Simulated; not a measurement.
Zinc-blende ZnTe, treated with r²SCAN (PAW).

Numerical settings: plane-wave cutoff 560 eV, 10×10×10 k mesh, Fermi–Dirac smearing 0.01 eV, scalar-relativistic PAW data made under PBE.

The direct gap at Γ against volume; x = 100 ln(V/28.562 Å³). One gap is withheld.

```tsv
V (Å³/atom)	x	gap (eV)
26.848	-6.19	2.110
27.420	-4.08	1.999
27.991	-2.02	1.893
28.562	0.00	1.790
29.133	1.98	1.691
29.705	3.92	1.596
30.276	5.83	?
```

Fit a straight line to the rows shown, give the volume deformation potential and predict the withheld gap.

Means of the 6 rows: x̄ = -1.065, ȳ = 1.8465 eV. Σ(x − x̄)(y − ȳ) = -3.6370 and Σ(x − x̄)² = 71.524, so the slope is -0.0509 eV per unit of x, and dE_g/d ln V = -5.1 eV. At x = 5.83: 1.8465 + (-0.0509) × (5.83 − (-1.065)) = 1.496 eV. The run gives 1.505 eV, 0.009 eV above the line, as the curve bends the same way over all rows.

Measured, for comparison: band gap 2.43 eV (zero-point renormalisation of 40 meV (experimental, the table's column) added back, direct; as tabulated in Miglio et al. (2020), arXiv:2011.12765).

Spin–orbit coupling is not included; with these elements it can move the gap by several tenths of an eV or more.

The program is a first-principles code.
